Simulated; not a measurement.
With DFT-r²SCAN with PAW potentials, TaSi$_{2}$ in the hexagonal phase (P6_422; Ta on 3c, Si on 6i) relaxes to a = 4.780 Å, c = 6.554 Å. Against the elements it lies at -0.46 eV/atom, with no fitted shifts.

Electronic character: metallic (no gap). Gap from r²SCAN with spin–orbit coupling: none (metallic).

The bulk modulus is 194 GPa. Bader charges are Ta +0.95, Si -0.48 e.

Measured, for comparison: ΔH_f (eV/atom) -0.48 [room temperature; 298 K; as given in Amanda Wang, Ryan Kingsbury, Matthew McDermott et al., Scientific Reports (2021), doi:10.1038/s41598-021-94550-5] against -0.46. The calculation is for a static lattice.

The first step of the workflow began from a Materials Project structure, measured or hypothetical; the Crystallography Open Database files this formula in space group No. 181, but the cells were not matched. Whether it is the stable phase at ambient conditions was not checked. The r²SCAN relaxation kept the symmetry of its start; whether a distortion lowers the energy is not shown. The run is not spin-polarised. The references are the lowest solids computed at this level, not always the standard phases. Spin–orbit coupling is left out wherever it is not named.

Potentials: the later of the program's two PAW sets.
